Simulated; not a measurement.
**SiNS+ (singlet): correlated methods under varied settings**

Aim: run SiNS+ (singlet) at one geometry under a spread of methods and options, and see what each costs and gives.

Computed with an electronic-structure code, Gaussian basis. Level: the settings change from run to run.

28 further runs of the same task are left out: 17 that didn't finish, 11 set aside as unsound or not needed.

## 1. What is computed

The geometry is a PBE0/def2-TZVP stationary point (not a proven minimum) of the parent state, kept for this charge and spin.

3 atoms, charge 1, spin multiplicity 1.

Atoms are counted from 1 here; the program's logs count them from 0.

Bond lengths: S1–N2 1.575 Å, N2–Si3 1.592 Å. Angles: S1–N2–Si3 180.0°.

## 2. BCCD(T)/cc-pVDZ

Input file in.yaml:

```yaml
crystal:
  periodic: [false, false, false]
  atoms:
    - {symbol: S, position_ang: [0.000000, 0.000000, -1.580500]}
    - {symbol: N, position_ang: [0.000000, 0.000000, -0.005800]}
    - {symbol: Si, position_ang: [0.000000, 0.000000, 1.586300]}
basis:
  gaussian: {orbitals: cc-pVDZ, fitting: {mean_field: def2-universal-jkfit}}
total_charge: 1
magnetization: {spin_polarized: false}
hamiltonian: {xc: {name: PBE0}}
correlation: {method: bccd_t, electrons: valence}
accuracy: high
```

Started as:

```sh
dft run in.yaml --threads 1 --pin off --events-out ev --progress --plain --max-ram 2393MiB
```

Log:

```text
Functional definition: PBE0
  name "PBE0"
  cite "Adamo & Barone, J. Chem. Phys. 110, 6158 (1999) doi:10.1063/1.478522"
  cite "Perdew, Burke & Ernzerhof, Phys. Rev. Lett. 77, 3865 (1996) doi:10.1103/PhysRevLett.77.3865"
  parent pbe
  parameter a = 0.25
  parameter kappa = 0.804
  parameter beta = 0.06672455060314922
  exchange = (1 - a)*pbe_x(kappa = kappa, mu = beta*pi^2/3) + a*exact_x
  correlation = pbe_c(beta = beta)
333 factors; integrals over basis functions are off by at most 1.8e-2 eV
mean field evaluation 1: about -20167.3817 eV, gradient 8.6e1 eV
mean field evaluation 2: about -20167.3811 eV, gradient 8.6e1 eV
mean field evaluation 4: about -20181.5236 eV, gradient 2.5e1 eV
mean field evaluation 8: about -20183.2686 eV, gradient 1.2e-1 eV
mean field evaluation 16: about -20183.2688 eV, gradient 1.1e-6 eV
mean field evaluation 32: about -20158.6879 eV, gradient 3.3e1 eV
mean field -20183.26875290 eV, -741.7214459580 hartree, gradient 5.3e-8 eV, S^2 0.000000; 2 other end points of the search recorded, 0 dependent functions left out; unrestricted orbitals would lower it
unrestricted determinant -20152.50394049 eV, -740.5908599551 hartree, S^2 1.0254
11 core orbitals not correlated: weight in the atoms' cores, before any rotation towards them, 1.000 or more for the frozen orbitals, at most 0.000 for the correlated occupied ones
reference -20150.85163348 eV, -740.5301387925 hartree; 7, 7 occupied and 32, 32 virtual orbitals, 333 factors
second order -10.13464036 eV of doubles, -0.28469591 eV of singles
cycle   1  -9.98272203 eV  change    4.3e-1 eV  update   1.3e-1
cycle   2  -10.41188677 eV  change   -4.3e-1 eV  update   5.7e-2
cycle   3  -10.57948358 eV  change   -1.7e-1 eV  update   2.3e-2
cycle   4  -10.59625193 eV  change   -1.7e-2 eV  update   1.1e-2
cycle   5  -10.59676546 eV  change   -5.1e-4 eV  update   5.6e-3
cycle   6  -10.59994086 eV  change   -3.2e-3 eV  update   3.2e-3
cycle   7  -10.59938514 eV  change    5.6e-4 eV  update   1.8e-3
cycle   8  -10.59877802 eV  change    6.1e-4 eV  update   8.4e-4
cycle   9  -10.59913377 eV  change   -3.6e-4 eV  update   4.2e-4
cycle  10  -10.59917593 eV  change   -4.2e-5 eV  update   1.9e-4
cycle  11  -10.59920603 eV  change   -3.0e-5 eV  update   8.8e-5
cycle  12  -10.59925499 eV  change   -4.9e-5 eV  update   3.6e-5
cycle  13  -10.59926689 eV  change   -1.2e-5 eV  update   1.5e-5
cycle  14  -10.59927467 eV  change   -7.8e-6 eV  update   4.0e-6
cycle  15  -10.59927091 eV  change    3.8e-6 eV  update   1.5e-6
cycle  16  -10.59926998 eV  change    9.3e-7 eV  update   6.9e-7
cycle  17  -10.59926999 eV  change   -1.4e-8 eV  update   2.5e-7
cycle  18  -10.59927000 eV  change   -4.5e-9 eV  update   1.3e-7
cycle  19  -10.59926993 eV  change    6.6e-8 eV  update   6.2e-8
cycle  20  -10.59926994 eV  change   -1.1e-8 eV  update   3.8e-8
cycle  21  -10.59926994 eV  change   -1.3e-9 eV  update   9.6e-8
cycle  22  -10.59926988 eV  change    6.2e-8 eV  update   4.2e-8
cycle  23  -10.59926987 eV  change    9.1e-9 eV  update   2.9e-8
cycle  24  -10.59926986 eV  change    1.5e-8 eV  update   1.9e-8
cycle  25  -10.59926985 eV  change    3.8e-9 eV  update   7.4e-9
cycle  26  -10.59926985 eV  change   5.3e-10 eV  update   2.9e-9
cycle  27  -10.59926985 eV  change    2.3e-9 eV  update   1.3e-9
cycle  28  -10.59926985 eV  change   9.8e-10 eV  update  5.4e-10
perturbative correction -0.52994996 eV, -0.0194753018 hartree
Total energy: -20161.98085329 eV, -740.9391300769 hartree
```

Run time: 12 s. Hardware: 1 thread of AMD EPYC, shared host.

From the report: correlation -11.1292 eV; largest double amplitude 0.11.

## 3. BCCD(T)/cc-pVDZ

Input file in.yaml:

```yaml
crystal:
  periodic: [false, false, false]
  atoms:
    - {symbol: S, position_ang: [0.000000, 0.000000, -1.580500]}
    - {symbol: N, position_ang: [0.000000, 0.000000, -0.005800]}
    - {symbol: Si, position_ang: [0.000000, 0.000000, 1.586300]}
basis:
  gaussian: {orbitals: cc-pVDZ}
total_charge: 1
magnetization: {spin_polarized: false}
hamiltonian: {xc: {name: B3LYP}, pseudopotentials: {relativity: none}}
correlation: {method: bccd_t, electrons: outside_noble_gas, diis_vectors: 2}
accuracy: high
scf: {lower_state_search: off}
output: {forces: true}
```

The command is unchanged.

Log:

```text
Functional definition: B3LYP
  name "B3LYP"
  cite "Stephens, Devlin, Chabalowski & Frisch, J. Phys. Chem. 98, 11623 (1994) doi:10.1021/j100096a001"
  cite "Becke, Phys. Rev. A 38, 3098 (1988) doi:10.1103/PhysRevA.38.3098"
  cite "Lee, Yang & Parr, Phys. Rev. B 37, 785 (1988) doi:10.1103/PhysRevB.37.785"
  cite "Vosko, Wilk & Nusair, Can. J. Phys. 58, 1200 (1980) doi:10.1139/p80-159"
  parameter a0 = 0.2
  parameter ax = 0.72
  parameter ac = 0.81
  exchange = (1 - a0 - ax)*slater_x + ax*b88_x + a0*exact_x
  correlation = (1 - ac)*vwn_rpa_c + ac*lyp_c
these checks for a lower state are left out or cut short: starts, cluster_reference, orbital_swaps, neighbouring_geometries, increment
1004 factors; integrals over basis functions are off by at most 3.8e-9 eV
mean field evaluation 1: about -20174.7390 eV, gradient 9.2e1 eV
mean field evaluation 2: about -20174.8220 eV, gradient 9.2e1 eV
mean field evaluation 4: about -20190.7668 eV, gradient 2.9e1 eV
mean field evaluation 8: about -20193.1665 eV, gradient 2.6e-1 eV
mean field evaluation 16: about -20193.1821 eV, gradient 6.4e-6 eV
mean field -20193.18213794 eV, -742.0857561390 hartree, gradient 1.0e-8 eV, S^2 0.000000; 0 other end points of the search recorded, 0 dependent functions left out; unrestricted orbitals would lower it
11 core orbitals not correlated: weight in the atoms' cores, before any rotation towards them, 1.000 or more for the frozen orbitals, at most 0.000 for the correlated occupied ones
reference -20150.74425963 eV, -740.5261928764 hartree; 7, 7 occupied and 32, 32 virtual orbitals, 1004 factors
second order -10.20565378 eV of doubles, -0.34959770 eV of singles
cycle   1  -10.05495314 eV  change    4.9e-1 eV  update   1.3e-1
cycle   2  -10.49294354 eV  change   -4.4e-1 eV  update   5.7e-2
cycle   3  -10.65694752 eV  change   -1.6e-1 eV  update   2.3e-2
cycle   4  -10.64944472 eV  change    7.5e-3 eV  update   1.1e-2
cycle   5  -10.68628726 eV  change   -3.7e-2 eV  update   6.5e-3
cycle   6  -10.68051859 eV  change    5.8e-3 eV  update   3.8e-3
cycle   7  -10.68180607 eV  change   -1.3e-3 eV  update   2.5e-3
cycle   8  -10.68238868 eV  change   -5.8e-4 eV  update   1.7e-3
cycle   9  -10.68062941 eV  change    1.8e-3 eV  update   9.6e-4
cycle  10  -10.68089883 eV  change   -2.7e-4 eV  update   6.0e-4
cycle  11  -10.68058955 eV  change    3.1e-4 eV  update   3.6e-4
cycle  12  -10.68056252 eV  change    2.7e-5 eV  update   2.1e-4
cycle  13  -10.68055381 eV  change    8.7e-6 eV  update   1.2e-4
cycle  14  -10.68053252 eV  change    2.1e-5 eV  update   8.1e-5
cycle  15  -10.68054960 eV  change   -1.7e-5 eV  update   4.6e-5
cycle  16  -10.68053707 eV  change    1.3e-5 eV  update   2.6e-5
cycle  17  -10.68054059 eV  change   -3.5e-6 eV  update   1.9e-5
cycle  18  -10.68054102 eV  change   -4.3e-7 eV  update   1.1e-5
cycle  19  -10.68053856 eV  change    2.5e-6 eV  update   7.1e-6
cycle  20  -10.68054134 eV  change   -2.8e-6 eV  update   4.4e-6
cycle  21  -10.68054001 eV  change    1.3e-6 eV  update   2.7e-6
cycle  22  -10.68054025 eV  change   -2.4e-7 eV  update   1.9e-6
cycle  23  -10.68054094 eV  change   -6.9e-7 eV  update   1.2e-6
cycle  24  -10.68054082 eV  change    1.2e-7 eV  update   7.9e-7
cycle  25  -10.68054155 eV  change   -7.3e-7 eV  update   4.7e-7
cycle  26  -10.68054141 eV  change    1.4e-7 eV  update   3.5e-7
cycle  27  -10.68054157 eV  change   -1.6e-7 eV  update   2.3e-7
cycle  28  -10.68054150 eV  change    6.9e-8 eV  update   1.4e-7
cycle  29  -10.68054158 eV  change   -8.3e-8 eV  update   8.5e-8
cycle  30  -10.68054154 eV  change    3.9e-8 eV  update   4.8e-8
cycle  31  -10.68054022 eV  change    1.3e-6 eV  update   2.7e-7
cycle  32  -10.68054040 eV  change   -1.8e-7 eV  update   1.5e-7
cycle  33  -10.68054026 eV  change    1.4e-7 eV  update   1.0e-7
cycle  34  -10.68054020 eV  change    6.0e-8 eV  update   6.6e-8
cycle  35  -10.68054029 eV  change   -8.9e-8 eV  update   3.7e-8
cycle  36  -10.68054028 eV  change    7.5e-9 eV  update   1.8e-8
cycle  37  -10.68054030 eV  change   -2.3e-8 eV  update   8.1e-9
cycle  38  -10.68054031 eV  change   -4.4e-9 eV  update   3.9e-9
cycle  39  -10.68054031 eV  change   -2.2e-9 eV  update   2.3e-9
cycle  40  -10.68054031 eV  change  -9.1e-10 eV  update   1.6e-9
perturbative correction -0.53013328 eV, -0.0194820389 hartree
the calculation of the forces begins
Total energy: -20161.95493323 eV, -740.9381775322 hartree
Atom 0 at     0.000000     0.000000    -1.580500 Å, force    -0.000000    -0.000000     0.364741 eV/Å
Atom 1 at     0.000000     0.000000    -0.005800 Å, force    -0.000000     0.000000    -4.549021 eV/Å
Atom 2 at     0.000000     0.000000     1.586300 Å, force    -0.000000    -0.000000     4.184280 eV/Å
Dipole moment:    -0.000000     0.000000     0.301532 e Å
Checks for a lower state left out: starts, cluster_reference, orbital_swaps, neighbouring_geometries, increment
```

Run time: 29 s. Hardware: 1 thread of AMD EPYC, shared host.

From the report: correlation -11.2107 eV; largest double amplitude 0.11.

## 4. CCSD(T) on UHF/cc-pVDZ

Input file in.yaml:

```yaml
crystal:
  periodic: [false, false, false]
  atoms:
    - {symbol: S, position_ang: [0.000000, 0.000000, -1.580500]}
    - {symbol: N, position_ang: [0.000000, 0.000000, -0.005800]}
    - {symbol: Si, position_ang: [0.000000, 0.000000, 1.586300]}
basis:
  gaussian: {orbitals: cc-pVDZ}
total_charge: 1
magnetization: {spin_polarized: true, initial_magnetization: 0}
correlation: {method: ccsd_t, electrons: outside_noble_gas}
scf: {lower_state_search: light}
output: {forces: true}
```

Same command.

Log:

```text
Functional definition: HF
  name "HF"
  cite "Fock, Z. Phys. 61, 126 (1930) doi:10.1007/BF01340294"
  parent pbe
  exchange = exact_x
  correlation = 0
515 factors; integrals over basis functions are off by at most 1.2e-3 eV
mean field evaluation 1: about -20146.2398 eV, gradient 3.4e1 eV
mean field evaluation 2: about -20146.2474 eV, gradient 3.4e1 eV
mean field evaluation 4: about -20151.2829 eV, gradient 2.5e0 eV
mean field evaluation 8: about -20151.3345 eV, gradient 5.0e-4 eV
mean field evaluation 16: about -20152.2678 eV, gradient 1.9e0 eV
mean field evaluation 32: about -20152.4076 eV, gradient 2.1e0 eV
mean field evaluation 64: about -20152.0806 eV, gradient 4.5e0 eV
mean field evaluation 96: about -20151.3345 eV, gradient 3.9e-5 eV
mean field evaluation 128: about -20152.5055 eV, gradient 3.2e-6 eV
mean field evaluation 160: about -20152.5055 eV, gradient 1.3e-6 eV
mean field evaluation 192: about -20151.4061 eV, gradient 3.6e-1 eV
mean field evaluation 224: about -20149.7273 eV, gradient 1.0e1 eV
mean field evaluation 256: about -20146.8187 eV, gradient 1.2e-1 eV
mean field evaluation 288: about -20149.2548 eV, gradient 2.8e0 eV
mean field evaluation 320: about -20152.5055 eV, gradient 6.0e-3 eV
mean field evaluation 352: about -20151.0458 eV, gradient 3.2e0 eV
mean field evaluation 384: about -20146.5281 eV, gradient 5.5e-2 eV
mean field evaluation 416: about -20152.5051 eV, gradient 6.1e-2 eV
mean field evaluation 448: about -20149.8627 eV, gradient 6.3e0 eV
mean field evaluation 480: about -20149.8032 eV, gradient 5.6e-3 eV
mean field evaluation 512: about -20151.3318 eV, gradient 4.6e-1 eV
mean field evaluation 544: about -20152.4945 eV, gradient 3.1e-1 eV
mean field evaluation 576: about -20149.8002 eV, gradient 2.2e-1 eV
mean field evaluation 608: about -20147.9628 eV, gradient 1.2e-2 eV
mean field -20152.50553899 eV, -740.5909186991 hartree, gradient 1.3e-6 eV, S^2 1.025402; 16 other end points of the search recorded, 0 dependent functions left out
determinant -20152.50553899 eV, -740.5909186991 hartree, with singles and doubles -20162.14639036 eV, -740.9452134521 hartree
determinant -20151.43639870 eV, -740.5516285181 hartree, with singles and doubles -20161.50933095 eV, -740.9218019507 hartree
determinant -20151.33449187 eV, -740.5478835110 hartree, with singles and doubles -20161.55967007 eV, -740.9236518791 hartree
determinant -20149.80319250 eV, -740.4916092971 hartree, with singles and doubles -20158.95708253 eV, -740.8280085509 hartree
11 core orbitals not correlated: weight in the atoms' cores, before any rotation towards them, 1.000 or more for the frozen orbitals, at most 0.000 for the correlated occupied ones
reference -20152.50553899 eV, -740.5909186991 hartree; 7, 7 occupied and 32, 32 virtual orbitals, 515 factors
second order -8.83931583 eV of doubles, -0.00000000 eV of singles
cycle   1  -9.64125326 eV  change   -4.0e-4 eV  update   3.3e-3
cycle   2  -9.64295260 eV  change   -1.7e-3 eV  update   2.6e-3
cycle   3  -9.64288885 eV  change    6.4e-5 eV  update   1.6e-3
cycle   4  -9.64411589 eV  change   -1.2e-3 eV  update   8.5e-4
cycle   5  -9.64571822 eV  change   -1.6e-3 eV  update   2.8e-4
cycle   6  -9.64577474 eV  change   -5.7e-5 eV  update   1.3e-4
cycle   7  -9.64557052 eV  change    2.0e-4 eV  update   6.6e-5
cycle   8  -9.64550979 eV  change    6.1e-5 eV  update   1.6e-5
cycle   9  -9.64550789 eV  change    1.9e-6 eV  update   1.0e-5
cycle  10  -9.64551127 eV  change   -3.4e-6 eV  update   2.4e-6
cycle  11  -9.64551082 eV  change    4.5e-7 eV  update   9.5e-7
cycle  12  -9.64551017 eV  change    6.5e-7 eV  update   3.3e-7
perturbative correction -0.46225363 eV, -0.0169875075 hartree
WARN: the results are in doubt because among natural orbitals full CI differs from the method by +0.715 eV
the calculation of the forces begins
Total energy: -20162.61330279 eV, -740.9623721675 hartree
Atom 0 at     0.000000     0.000000    -1.580500 Å, force     0.000000    -0.000000     0.307303 eV/Å
Atom 1 at     0.000000     0.000000    -0.005800 Å, force     0.000000     0.000000    -3.759764 eV/Å
Atom 2 at     0.000000     0.000000     1.586300 Å, force    -0.000000     0.000000     3.452461 eV/Å
Dipole moment:     0.000000     0.000000     0.253309 e Å
In doubt: among natural orbitals full CI differs from the method by +0.715 eV
```

Wall time 36 s (1 thread of AMD EPYC, shared host).

From the report: ⟨S²⟩ of the determinant 1.025 (pure singlet: 0.00); correlation -10.1078 eV; T1 0.030; largest double amplitude 0.08. The determinant is far from a pure spin state, so its energy mixes those of several spin states (harmless only where they are near-degenerate, as at dissociation). The program marks this result as in doubt; its last lines say why.

(Continued in part 2 of 2.)
